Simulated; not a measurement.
## GePd: computed property card

GePd:
```xyz
8
Lattice="5.7311 0.0000 0.0000 0.0000 3.5930 0.0000 0.0000 0.0000 6.2779" Properties=species:S:1:pos:R:3 pbc="T T T"
Ge     4.6720     2.6947     3.6358
Ge     1.0591     0.8982     2.6421
Ge     3.9247     0.8982     0.4968
Ge     1.8065     2.6947     5.7811
Pd     5.7126     2.6947     1.1990
Pd     0.0185     0.8982     5.0789
Pd     2.8841     0.8982     4.3380
Pd     2.8470     2.6947     1.9399
```

Space group Pnma (No. 62); conventional cell a = 5.731 Å, b = 3.593 Å, c = 6.278 Å, α = β = γ = 90.00°.

Method: DFT-r²SCAN with PAW potentials. Structure relaxed to zero pressure with the same functional. Other levels are named where they apply.

**Cell and energy**

```json
{
  "volume_per_atom": "16.16 Å³",
  "density": "9.20 g/cm³",
  "Formation energy from the elements (no fitted shifts)": "-41 kJ/mol-atom"
}
```

**Electronic structure**

```json
{
  "electronic_character": "metallic (no gap)",
  "Density of states at the Fermi level": "0.25 states/eV per atom (mean over ±0.08 eV)"
}
```

Measured values beside these (the calculation is for a static lattice, so differences also hold thermal and zero-point effects unless the basis says static lattice):

| quantity | measured | r²SCAN | basis and source |
|---|---|---|---|
| ΔH_f (eV/atom) | -0.48 | -0.42 | room temperature; 298 K; as given in Amanda Wang, Ryan Kingsbury, Matthew McDermott et al., Scientific Reports (2021), doi:10.1038/s41598-021-94550-5 |

The workflow started from a Materials Project entry (that database holds measured and hypothetical structures alike); the Crystallography Open Database files this formula in space group No. 62, but the cells were not matched. Whether it is the stable phase at ambient conditions was not checked. The cell was relaxed with r²SCAN under the symmetry of its start; whether a distortion lowers the energy is not shown. The run is not spin-polarised. The references are the lowest solids computed at this level, not always the standard phases. Spin–orbit coupling is left out wherever it is not named.

Potentials: the earlier of the program's two PAW sets. The files were generated under PBE; for other functionals the program regenerates the frozen cores, and for LDA and PBEsol the local potential too.
